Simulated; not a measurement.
Results of Hartree–Fock (PAW) for bcc Na.

Settings: plane-wave cutoff 460 eV, 10×10×10 k mesh, Fermi–Dirac smearing 0.05 eV, scalar-relativistic PAW data made under PBE.

Pressure at four volumes; x = ln(V/45.844 Å³). One pressure is withheld.

```
V (Å³/atom)        x  P (GPa)
-----------  -------  -------
42.516       -0.0754        ?
43.552       -0.0513    0.290
45.844        0.0000    0.003
48.136        0.0488   -0.225
```

Q: Pass a parabola P(x) through the three rows shown, estimate the bulk modulus and its pressure derivative near zero pressure, and predict the withheld pressure.

A: Slopes between the rows: (0.003 − (0.290))/(0.0000 − (-0.0513)) = -5.59 and (-0.225 − (0.003))/(0.0488 − (0.0000)) = -4.67 GPa. Their difference over the span 0.1001 is c = 0.92/0.1001 = 9.2 GPa, so P(x) = 0.290 + (-5.59)(x − (-0.0513)) + 9.2 (x − (-0.0513))(x − (0.0000)). At the middle row B = −dP/dx = −[-5.59 + 9.2 × 0.0513] = 5.1 GPa, and B′ = dB/dP = 2c/B = 3.6. At x = -0.0754 the parabola gives 0.441 GPa; the run gives 0.444 GPa. The Birch–Murnaghan fit to the energies at all volumes has B0 = 5.09 GPa and B′ = 3.7.

Measured, for comparison: bulk modulus 7.9 GPa (0 K value with the zero-point phonon effect removed, our sources range from 7.63 to 7.91; as tabulated in Mejia-Rodriguez and Trickey (2018), arXiv:1807.09216). Computed (rounded) less measured: bulk modulus -36 % (-33 % to -36 % over the range).

Note: the equilibrium volume is over a tenth larger than the published one. Hartree–Fock leaves out electron correlation, which contributes much of the binding in this metal.

The program is a quantum-chemistry and plane-wave code.
